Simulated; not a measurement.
# Pyrrole (C₄H₅N): basis-set convergence

Aim: see how fast density functionals converge with the basis set for pyrrole (C₄H₅N).

Computed with an electronic-structure code, Gaussian basis. Level: one geometry, several basis sets.

Levels to be run: PBE0-D4/def2-SVP; ωB97M-V/def2-SVP; PBE0-D4/def2-QZVPP; ωB97M-V/def2-QZVPP; the functionals' def2-TZVPP values are taken from earlier runs.

## 1. Structure used throughout

An earlier PBE0-D4 in a triple-zeta def2 set relaxation fixed the geometry.

SMILES `c1cc[nH]c1`, 10 atoms, charge 0, spin multiplicity 1.

Atoms are counted from 1 here; the program's logs count them from 0.

Bond lengths: C1–C2 1.417 Å, C1–C5 1.371 Å, C1–H6 1.079 Å, C2–C3 1.371 Å, C2–H7 1.079 Å, C3–N4 1.363 Å, C3–H8 1.078 Å, N4–C5 1.363 Å, N4–H9 1.003 Å, C5–H10 1.078 Å. Angles: C2–C1–C5 107.3°, C2–C1–H6 126.9°, C5–C1–H6 125.7°, C1–C2–C3 107.3°, C1–C2–H7 126.9°, C3–C2–H7 125.7°, C2–C3–N4 107.7°, C2–C3–H8 131.0°, N4–C3–H8 121.3°, C3–N4–C5 110.0°, C3–N4–H9 125.0°, C5–N4–H9 125.0°, C1–C5–N4 107.7°, C1–C5–H10 131.0°, N4–C5–H10 121.3°.

Coordinates:

```mol
C4H5N
  3D, bonds by distance, orders not assigned

 10 10  0  0  0  0  0  0  0  0999 V2000
    0.3846    0.5941   -0.9564 C   0  0
    0.7502   -0.7244   -0.5898 C   0  0
    0.0903   -1.0223    0.5746 C   0  0
   -0.6554    0.0661    0.9184 N   0  0
   -0.4861    1.0563   -0.0034 C   0  0
    0.7213    1.1434   -1.8214 H   0  0
    1.4215   -1.3818   -1.1194 H   0  0
    0.0924   -1.9143    1.1797 H   0  0
   -1.2419    0.1290    1.7297 H   0  0
   -0.9938    2.0026    0.0907 H   0  0
  1  2  8  0
  2  3  8  0
  3  4  8  0
  4  5  8  0
  1  6  8  0
  2  7  8  0
  3  8  8  0
  4  9  8  0
  5 10  8  0
  1  5  8  0
M  END
```

## 2. PBE0-D4 in def2-SVP

in.yaml

```yaml
crystal:
  periodic: [false, false, false]
  atoms:
    - {symbol: C, position_ang: [0.384557, 0.594138, -0.956386]}
    - {symbol: C, position_ang: [0.750171, -0.724376, -0.589794]}
    - {symbol: C, position_ang: [0.090256, -1.022297, 0.574562]}
    - {symbol: N, position_ang: [-0.655370, 0.066111, 0.918377]}
    - {symbol: C, position_ang: [-0.486139, 1.056332, -0.003373]}
    - {symbol: H, position_ang: [0.721336, 1.143387, -1.821427]}
    - {symbol: H, position_ang: [1.421529, -1.381822, -1.119352]}
    - {symbol: H, position_ang: [0.092392, -1.914315, 1.179738]}
    - {symbol: H, position_ang: [-1.241864, 0.129050, 1.729678]}
    - {symbol: H, position_ang: [-0.993766, 2.002592, 0.090678]}
basis:
  gaussian: {orbitals: def2-SVP}
hamiltonian: {xc: pbe0, dispersion: d4}
output: {orbitals: {seedname: orbitals}}
```

After this run come: ωB97M-V in def2-SVP; PBE0-D4 in def2-QZVPP; ωB97M-V in def2-QZVPP.

**Question.** What will the summary of the whole plan be? Wanted: PBE0-D4: double and triple zeta above quadruple; ωB97M-V: double and triple zeta above quadruple.

The runs gave:

```
                                       quantity          value
PBE0-D4: double and triple zeta above quadruple  6.49, 0.31 eV
ωB97M-V: double and triple zeta above quadruple  6.73, 0.29 eV
```

**Reading.** PBE0-D4 gains 6.18 eV from double to triple zeta, then 0.31 eV more. Total energies overstate the basis error of differences, where much of it tends to cancel. The LUMO of ωB97M-V is positive and keeps falling with the basis (3.38 to 1.49 eV): an unbound level that the basis holds in place.

**Sources of the measured values.**

Electron energy loss spectroscopy of the gas, at a resolution of 18 meV, places the N-H stretch $\nu_1$, the stiffest mode, at 437 meV and the N-H out-of-plane bend $\nu_{16}$, the softest, at 59 meV [2]. The C-H out-of-plane bends $\nu_{11}$, $\nu_{13}$ and $\nu_{14}$ form a group centred near 89 meV [2], a value for the unresolved group and not for a separately resolved mode. The stretch is an anharmonic fundamental, and a harmonic calculation should come out higher by roughly 20 meV.

Excitation curves of the vibrations in the same experiment show temporary anion resonances centred at about 2.45 eV, assigned to $\pi_1^*(b_1)$, and 3.5 eV, assigned to $\pi_2^*(a_2)$ [2]. These are electron attachment energies above the vacuum level; they lie in the continuum and are not to be equated with virtual orbital energies.

The positron binding energy is $165 \pm 10$ meV, from energy-resolved annihilation in the gas, where binding shifts the C-H stretch resonance down to a peak near 0.2 eV [1]. Significant annihilation also occurs over a broad range without fundamental modes, which makes the fit less certain [1].

Sources

[1] "Positron annihilation and binding in aromatic and other ring molecules" (2023, arXiv:2312.02779)
[2] "Coupling of distant parts of pyrrole molecule through virtual and resonant states" (2022, arXiv:2208.13539)

Wall-clock times with 10 atoms in the input: PBE0-D4/def2-SVP single point, 0.75 s; PBE0-D4/def2-TZVPP single point, 2.1 s; wB97M-V/def2-SVP single point, 2.5 s; PBE0-D4/def2-QZVPP single point, 6 s; wB97M-V/def2-TZVPP single point, 6.5 s; wB97M-V/def2-QZVPP single point, 12 s. They ran on 2 threads (processor not recorded). This isn't a like-for-like benchmark. The program was a development build.
